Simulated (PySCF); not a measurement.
# One shape, several levels: C6H6 (SMILES c1ccccc1)

Aim: a comparison of 6 runs (HF/STO-3G, HF/3-21G, B3LYP/6-31G*, BP86/def2-SVP, PBE0/def2-SVP, MP2/6-31G) of C6H6. The job is set up through a Python script.

Program for the calculation: PySCF 2.14.0.

1 further run of the same task is left out (set aside as unsound or not needed).

**Experimental background.**

Benzene is a planar hexagonal ring of six equivalent C–H units, held together by $\sigma$ bonds and a delocalised $\pi$ system of six electrons. In laser-induced electron diffraction on the vapour, the fitted C–C length falls from 152 to 143 pm and the C–H length grows from 113 to 126 pm as the momentum of the returning electron is raised from 1.9 to 2.1 a.u. [6]. These depend strongly on the momentum chosen and all exceed the usual 139 and 109 pm, so they are a poor test of a calculated geometry.

Removing the most weakly bound $\pi$ electron takes $9.242 \pm 0.01$ eV by photoionization mass spectrometry, the mean of three determinations [4]. Rydberg series in high-resolution absorption, quoted from earlier work, converge to $9.247 \pm 0.002$ eV [4]. The two agree within their uncertainties. For $\mathrm{C_6D_6}$ the corresponding values are $9.245 \pm 0.01$ and $9.251 \pm 0.002$ eV [4]. The small rise on deuteration in the Rydberg limits suggests that the cation has the lower zero-point energy, which would put the adiabatic energy between static minima slightly above the measured one. A second ionization threshold appears at 11.53 eV in $\mathrm{C_6H_6}$ and 11.59 eV in $\mathrm{C_6D_6}$, with a suggested assignment to an $a_{2u}$ $\pi$ electron [4]; it is now generally ascribed to the $e_{2g}$ $\sigma$ level.

The lowest $\pi\to\pi^*$ singlet, $^1B_{2u}$, is forbidden by symmetry and gains intensity through the ring mode $\nu_6$. Its $6_0^1$ band lies at 38636.47 cm$^{-1}$ for single molecules in helium nanodroplets at 0.38 K, read from the zero-phonon line [1]. In multiphoton ionization of trace vapour under ambient conditions the same band peaks at 259.00 nm, and the hot band $6_1^0$ at 266.80 nm [2]. None of these is the electronic origin or a vertical energy. One quantum of $\nu_1$ added to the $\nu_6$ level of this excited state measures 924.26 cm$^{-1}$ in the droplets, against a quoted gas-phase value of 923.538 cm$^{-1}$ [1].

The higher singlets were measured by vacuum-ultraviolet absorption in $\mathrm{CO_2}$ ice (1:100) deposited at 20 K. The $6_0^1$ band of $^1B_{1u}$ is at 5.99 eV, compared with 6.07 eV quoted for the gas, and its combination with $\nu_1$ is at 6.10 eV in the ice [3]. The intense $^1E_{1u}$ band peaks at 6.77 eV in the ice and at a quoted 6.97 eV in the gas [3]. For the free molecule the gas values are the ones to compare.

Infrared bands of benzene in porous amorphous water ice (1:70), deposited at 20 K, lie at 692 (broad), 1038 and 1479 cm$^{-1}$ [5]. The first, the out-of-plane C–H bend, is above its gas-phase position of roughly 670 cm$^{-1}$. Bands at 3016 and 3039 cm$^{-1}$ weaken as hydrogen atoms consume the benzene [5]; they fall in the C–H stretching region, where the ice itself absorbs strongly, and the lower one is unusually low for benzene.

Sources

[1] "UV spectra of benzene isotopomers and dimers in helium nanodroplets" (2004, arXiv:physics/0407122)
[2] "Sub-PPB Detection with Gas-Phase Multiphoton Electron Extraction Spectroscopy under Ambient Conditions" (2024, doi:10.3390/s24072040)
[3] "VUV spectroscopy of an electron irradiated benzene : carbon dioxide interstellar ice analogue" (2019, doi:10.1039/c9ra00462a)
[4] "Mass Spectrometric Study of Photoionization. I. Apparatus and Initial Observations on Acetylene, Acetylene-d2, Benzene, and Benzene-d6" (1964, doi:10.6028/jres.068A.040)
[5] "Penetration of Non-energetic Hydrogen Atoms into Amorphous Solid Water and their Reaction with Embedded Benzene and Naphthalene" (2022, arXiv:2205.15472)
[6] "Extracting conformational structure information of benzene molecules via laser-induced electron diffraction" (2016, doi:10.1063/1.4952602)

This is context; the session makes no direct comparison.

### Step 1. The molecule

C6H6: 12 atoms, total charge 0, spin state singlet. As SMILES, `c1ccccc1`. The shape is that of a PBE0-D4/def2-TZVP optimisation.

Bond lengths: C1–C2 1.387 Å, C2–C3 1.387 Å, C3–C4 1.387 Å, C4–C5 1.387 Å, C1–C6 1.387 Å, C5–C6 1.387 Å, C1–H7 1.084 Å, C2–H8 1.084 Å, C3–H9 1.084 Å, C4–H10 1.084 Å, C5–H11 1.084 Å, C6–H12 1.084 Å. Some angles: C1–C2–C3 120.0°, C2–C1–C6 120.0°, C2–C3–C4 120.0°, C3–C4–C5 120.0°, C4–C5–C6 120.0°, C1–C6–C5 120.0°, C1–C2–H8 120.0°, C3–C2–H8 120.0°, C2–C1–H7 120.0°, C6–C1–H7 120.0°.

### Step 2. Energy and gradient at HF/STO-3G (run 1)

Contents of start.xyz:

```xyz
12

C     -0.870060    -0.988190     0.437590
C      0.374170    -0.845270     1.034690
C      1.244250     0.142930     0.597090
C      0.870080     0.988190    -0.437610
C     -0.374150     0.845260    -1.034720
C     -1.244230    -0.142930    -0.597110
H     -1.549930    -1.760350     0.779580
H      0.666480    -1.505780     1.843210
H      2.216480     0.254660     1.063680
H      1.549930     1.760370    -0.779580
H     -0.666490     1.505790    -1.843200
H     -2.216500    -0.254670    -1.063620
```

Contents of input.py:

```python
import pyscf.grad
from pyscf import gto

molecule = gto.Mole()
molecule.atom = 'start.xyz'
molecule.max_memory = 1860
molecule.basis = 'sto-3g'
molecule.verbose = 3
molecule.spin = 0
molecule.build()

mf = molecule.RHF()
mf.conv_tol = 1e-10
mf.kernel()
if not mf.converged:
    mf = mf.newton().run(mf.mo_coeff, mf.mo_occ)

e_tot = mf.e_tot
print('E = %.10f Eh' % e_tot)
grad = mf.Gradients().kernel()
dip = mf.dip_moment()
pop, q = mf.mulliken_pop()
```

Command:

```bash
$ OMP_NUM_THREADS=1 python input.py
```

The program printed:

```text
converged SCF energy = -227.891344588771
E = -227.8913445888 Eh
--------------- RHF gradients ---------------
         x                y                z
0 C     0.0003520885     0.0004029772    -0.0001831650
1 C    -0.0001497762     0.0003463176    -0.0004231838
2 C    -0.0005078358    -0.0000620001    -0.0002450115
3 C    -0.0003504731    -0.0003984709     0.0001817763
4 C     0.0001504218    -0.0003446527     0.0004137141
5 C     0.0005149278     0.0000686054     0.0002391295
6 H    -0.0008871303    -0.0010101319     0.0004519910
7 H     0.0003775281    -0.0008704128     0.0010610095
8 H     0.0012744579     0.0001493660     0.0006131532
9 H     0.0008838337     0.0010075088    -0.0004502638
10 H    -0.0003784449     0.0008656432    -0.0010527035
11 H    -0.0012795976    -0.0001547496    -0.0006064459
----------------------------------------------
Dipole moment(X, Y, Z, Debye): -0.00002,  0.00002,  0.00004
 ** Mulliken pop  **
pop of  0 C 1s            1.99276
pop of  0 C 2s            1.13211
pop of  0 C 2px           0.97293
pop of  0 C 2py           0.98680
pop of  0 C 2pz           0.97809
pop of  1 C 1s            1.99276
pop of  1 C 2s            1.13211
pop of  1 C 2px           0.96499
pop of  1 C 2py           0.98343
pop of  1 C 2pz           0.98940
pop of  2 C 1s            1.99276
pop of  2 C 2s            1.13211
pop of  2 C 2px           0.98311
pop of  2 C 2py           0.97449
pop of  2 C 2pz           0.98022
pop of  3 C 1s            1.99276
pop of  3 C 2s            1.13211
pop of  3 C 2px           0.97293
pop of  3 C 2py           0.98680
pop of  3 C 2pz           0.97809
pop of  4 C 1s            1.99276
pop of  4 C 2s            1.13211
pop of  4 C 2px           0.96499
pop of  4 C 2py           0.98343
pop of  4 C 2pz           0.98941
pop of  5 C 1s            1.99276
pop of  5 C 2s            1.13211
pop of  5 C 2px           0.98310
pop of  5 C 2py           0.97450
pop of  5 C 2pz           0.98022
pop of  6 H 1s            0.93731
pop of  7 H 1s            0.93731
pop of  8 H 1s            0.93731
pop of  9 H 1s            0.93731
pop of  10 H 1s           0.93731
pop of  11 H 1s           0.93731
 ** Mulliken atomic charges  **
charge of    0C =     -0.06269
charge of    1C =     -0.06269
charge of    2C =     -0.06269
charge of    3C =     -0.06269
charge of    4C =     -0.06269
charge of    5C =     -0.06269
charge of    6H =      0.06269
charge of    7H =      0.06269
charge of    8H =      0.06269
charge of    9H =      0.06269
charge of   10H =      0.06269
charge of   11H =      0.06269
```

Run time: 3.9 s. Hardware: 1 thread of Intel Xeon at 2.70GHz, shared host; peak memory 0.12 GiB.

### Step 3. Energy and gradient at HF/3-21G (run 2)

Contents of calc.py:

```python
# c1ccccc1
from pyscf import gto, scf

mol = gto.Mole()
mol.atom = '''
C     -0.870060    -0.988190     0.437590
C      0.374170    -0.845270     1.034690
C      1.244250     0.142930     0.597090
C      0.870080     0.988190    -0.437610
C     -0.374150     0.845260    -1.034720
C     -1.244230    -0.142930    -0.597110
H     -1.549930    -1.760350     0.779580
H      0.666480    -1.505780     1.843210
H      2.216480     0.254660     1.063680
H      1.549930     1.760370    -0.779580
H     -0.666490     1.505790    -1.843200
H     -2.216500    -0.254670    -1.063620
'''
mol.max_memory = 1860
mol.basis = '3-21g'
mol.spin = 0
mol.verbose = 3
mol.build()

myscf = scf.RHF(mol)
myscf.conv_tol = 1e-10
myscf.kernel()
if not myscf.converged:
    myscf = myscf.newton().run(myscf.mo_coeff, myscf.mo_occ)

energy = myscf.e_tot
print('E = %.10f Eh' % energy)
grad = myscf.nuc_grad_method().kernel()
dip = myscf.dip_moment()
pop, q = myscf.mulliken_pop()
```

Command:

```bash
$ OMP_NUM_THREADS=1 python calc.py
```

The program printed:

```text
converged SCF energy = -229.418775930338
[... 9 lines left out ...]
Dipole moment(X, Y, Z, Debye): -0.00005,  0.00006,  0.00008
[... 79 lines left out ...]
charge of   11H =      0.23847
```

Wall time 4.2 s (1 thread of Intel Xeon at 2.70GHz, shared host); peak memory 0.14 GiB.

Runs 3 to 5 aren't shown in full; the table further down has their settings and results.

### Step 4. Energy and forces at MP2/6-31G (run 6)

Contents of geometry.xyz:

```xyz
12
C6H6
C     -0.870060    -0.988190     0.437590
C      0.374170    -0.845270     1.034690
C      1.244250     0.142930     0.597090
C      0.870080     0.988190    -0.437610
C     -0.374150     0.845260    -1.034720
C     -1.244230    -0.142930    -0.597110
H     -1.549930    -1.760350     0.779580
H      0.666480    -1.505780     1.843210
H      2.216480     0.254660     1.063680
H      1.549930     1.760370    -0.779580
H     -0.666490     1.505790    -1.843200
H     -2.216500    -0.254670    -1.063620
```

Contents of input.py:

```python
# c1ccccc1
import pyscf.grad
from pyscf import gto, scf, mp

molecule = gto.M(
    atom='geometry.xyz',
    verbose=3,
    basis='6-31g',
    max_memory=1860,
)

mf = scf.RHF(molecule)
mf.conv_tol = 1e-10
mf.kernel()
if not mf.converged:
    mf = mf.newton().run(mf.mo_coeff, mf.mo_occ)

pt = mp.MP2(mf, frozen=6).run()
energy = pt.e_tot
print('E = %.10f Eh' % energy)
grad = pt.Gradients().kernel()
dip = mf.dip_moment()
pop, q = mf.mulliken_pop()
```

Command:

```bash
$ OMP_NUM_THREADS=1 python input.py
```

The program printed:

```text
converged SCF energy = -230.623972498963
[... 11 lines left out ...]
Dipole moment(X, Y, Z, Debye): -0.00005,  0.00006,  0.00008
[... 79 lines left out ...]
charge of   11H =      0.20040
```

Wall time 13 s (1 thread of Intel Xeon at 2.70GHz, shared host); peak memory 0.24 GiB.

### Step 5. Overview of the runs

```
run                               level  Cartesian functions  integration grid  energy (Eh)  dipole moment (D) of the reference  HOMO energy (eV)  LUMO energy (eV)  wall time
  1                           HF/STO-3G                   no                 –  -227.891345                                0.00             -7.68              7.36      3.9 s
  2                            HF/3-21G                   no                 –  -229.418776                                0.00             -9.22              4.09      4.2 s
  3  B3LYP/6-31G* (Cartesian functions)                  yes                 5  -232.248143                                0.00             -6.73              0.15       54 s
  4                       BP86/def2-SVP                   no                 5  -232.072639                                0.00             -6.33             -1.04       61 s
  5                       PBE0/def2-SVP                   no                 5  -231.801479                                0.00             -7.28             -0.04       52 s
  6                           MP2/6-31G                   no                 –  -231.136988                                0.00             -9.10              4.03       13 s
```

### Step 6. What came out

| quantity | value |
| --- | --- |
| run 6: total energy | -231.13699 Eh |
| run 6: dipole moment (Hartree–Fock density) | 0.00 D |
| run 6: HOMO energy (Hartree–Fock orbitals) | -9.10 eV |
| run 6: LUMO energy (Hartree–Fock orbitals) | 4.03 eV |
| run 6: HOMO–LUMO gap (Hartree–Fock orbitals) | 13.13 eV |
| run 6: correlation energy (6 core orbitals frozen) | -513.0 mEh |
| run 6: largest force on an atom | 1.052 eV/Å |

In words: Over runs 1, 2, 3, 4, 5 the HOMO–LUMO gap runs from 5.29 eV (BP86/def2-SVP) to 15.05 eV (HF/STO-3G). The two ends differ in method and basis. Totals of different functionals can't be ranked against each other. In run 1 the basis is minimal, so the values are rough. All runs together took 3.1 min, the longest 61 s.
